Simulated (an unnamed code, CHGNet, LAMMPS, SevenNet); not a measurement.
**Ladder of methods for the elastic constant C12 of fcc Pt**

Reference value: 254 GPa (measured, 0 K, low-temperature values given for 0 K; zero-point effects included; as tabulated in Li et al. (2021), arXiv:2102.01972).

Problem. What do MEAM library.meam-Pt, Morse jacobson2022, CHGNet 0.3.0, SevenNet-l3i5, LDA, PBE, PBEsol, r²SCAN, HSE06 give, and how far is each from the reference?

Solution. 
| level (code) | value (GPa) | cell (Å³/atom) | difference (%) |
|---|---|---|---|
| MEAM library.meam-Pt (LAMMPS) | 251 | 15.06 | -1.2 |
| Morse jacobson2022 (LAMMPS) | 236 | 15.06 | -7.1 |
| CHGNet 0.3.0 | 230 | 15.72 | -9.4 |
| SevenNet-l3i5 | 224 | 15.73 | -11.8 |
| LDA (unnamed code) | 270 | 14.76 | +6.3 |
| PBE (unnamed code) | 219 | 15.64 | -13.8 |
| PBEsol (unnamed code) | 252 | 15.04 | -0.8 |
| r²SCAN (unnamed code) | 242 | 15.29 | -4.7 |
| HSE06 (unnamed code) | 251 | 15.12 | -1.2 |

Leaving aside MEAM library.meam-Pt (such potentials are often fitted to it), Morse jacobson2022 (fitted to the measured-type bulk modulus, which contains C12, though not to C12 itself): Once the reference is moved by up to 5.0 % (a margin picked here for doubts on the reference and the settings, and for temperature and zero-point motion) and values within 1.7 % count as equal, the nearest can be PBEsol (-0.8 %), HSE06 (-1.2 %), r²SCAN (-4.7 %) or LDA (+6.3 %). Within 20 %: CHGNet 0.3.0, SevenNet-l3i5, LDA, PBE, PBEsol, r²SCAN, HSE06.

The measured value isn't corrected to a static lattice, so vibrations enter the comparison. The crystal itself was run without spin with r²SCAN, HSE06; a magnetic state was not tried in these runs. Density-functional levels without +SOC have no spin–orbit coupling. HSE06 was run on a 14×14×14 k mesh, the other functionals on 28×28×28; hybrids on metals are sensitive to the mesh, and its convergence was not shown here, so HSE06's closeness to the reference is tentative. Each level is taken at its own relaxed cell. Cutoffs and k meshes differ between the levels. The unnamed code's density-functional and Hartree–Fock values are scalar-relativistic unless marked +SOC, with PAW data made under PBE.

Empirical potentials (MEAM library.meam-Pt, Morse jacobson2022) are fitted to chosen data: where that held the value shown, agreement is built in, and what lay outside the fit can be far off. Machine-learned potentials (CHGNet 0.3.0, SevenNet-l3i5) are trained on DFT data: a solid inside that data is no test of them.

Differences are worked out from the printed values.

The unnamed code is an electronic-structure program.
